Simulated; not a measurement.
Rb (bcc (W type)): measured values beside static-lattice DFT from the program (plane waves, PAW), each functional on its own relaxed cell.

Basis and source of the measured values:
- a, V: static lattice; 0 K; as given in Gábor I. Csonka, John P. Perdew, Adrienn Ruzsinszky et al., Physical Review B (2009), arXiv:0903.4037
- B₀: static lattice; 0 K; corrected for temperature and zero-point phonon effects; sources disagree; as given in H. Levämäki, M. P. J. Punkkinen, K. Kokko et al., Physical Review B (2014), arXiv:1402.3671
- C11, C12, C44: temperature not stated; as given in arXiv:1601.06701

```tsv
quantity	measured	LDA	PBE	PBE+D3(BJ)	PBEsol	r²SCAN	r²SCAN+D4
a (Å)	5.576	5.371	5.671	5.558	5.573	5.748	5.723
V (Å³/atom)	86.68	77.47	91.19	85.86	86.53	94.93	93.70
B₀ (GPa)	2.9	–	2.8	3.2	2.9	2.6	–
C11 (GPa)	3.4	–	3.0	3.5	3.2	3.0	–
C12 (GPa)	2.9	–	2.6	2.9	2.7	2.4	–
C44 (GPa)	2.2	–	2.0	2.3	2.1	1.8	–
```

Errors where the measurement is reduced to the static lattice: a: LDA -3.7 %, PBE 1.7 %, PBE+D3(BJ) -0.3 %, PBEsol -0.1 %, r²SCAN 3.1 %, r²SCAN+D4 2.6 %; V: LDA -10.6 %, PBE 5.2 %, PBE+D3(BJ) -1.0 %, PBEsol -0.2 %, r²SCAN 9.5 %, r²SCAN+D4 8.1 %.

Where the basis is not the static lattice, differences also hold thermal and zero-point effects, which the calculations leave out.

All cells were relaxed under the symmetry of their starts (and spin orders); stability against distortions was not tested throughout. Spin–orbit coupling is left out wherever it is not named.

Potentials: the earlier of the program's two PAW sets. The files were generated under PBE; for other functionals the program regenerates the frozen cores, and for LDA and PBEsol the local potential too.

The program is a plane-wave DFT code.
